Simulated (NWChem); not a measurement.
**N2O (SMILES N#[N+][O-]) at PBE/cc-pVTZ**

Wanted: energy and gradient of N2O. 

The calculation is run with NWChem 7.3.0.

**1. The system as given**

N2O: 3 atoms, total charge 0, spin state singlet. SMILES: `N#[N+][O-]`. Geometry: relaxed at PBE0-D4/def2-TZVP.

Bond lengths: N1–N2 1.118 Å, N2–O3 1.174 Å. Angles: N1–N2–O3 180.0°.

**2. Energy and forces at PBE/cc-pVTZ**

The input, m1.nw:

```
echo
START m1
TITLE "N2O"
memory total 2200 mb

GEOMETRY units angstroms noautosym nocenter noautoz
N    -0.511700    1.001300   -0.167900
N    -0.008400    0.016500   -0.002800
O     0.520100   -1.017800    0.170700
END

BASIS "ao basis" spherical bse
* library cc-pVTZ
END

DFT
xc xpbe96 cpbe96
grid fine
convergence energy 1e-08
iterations 100
mulliken
print medium
END

TASK dft gradient
```

Run with:

```bash
$ nwchem m1.nw > m1.out
```

What values should one expect? Wanted: total energy; dipole moment; HOMO energy; LUMO energy; HOMO–LUMO gap; largest force on an atom.

**Answer.** As computed:

At PBE/cc-pVTZ:

```
                quantity          value
            total energy  -184.55945 Eh
           dipole moment         0.19 D
             HOMO energy       -8.26 eV
             LUMO energy       -1.18 eV
           HOMO–LUMO gap        7.07 eV
largest force on an atom     2.507 eV/Å
```

In words: The largest force is 2.51 eV/Å: the shape isn't a stationary point for this species at this level. The measured dipole moment is 0.17 D (NIST CCCBDB); the computed value is 0.02 D (15 %) too high.

**Sources of the measured values.**

From NIST CCCBDB, for the gas: dipole moment 0.17 D.

Run time: the NWChem run behind this (3 atoms in its input) took 15 s on one thread of Intel Xeon Platinum 8488C (Sapphire Rapids). The host was shared with other jobs.
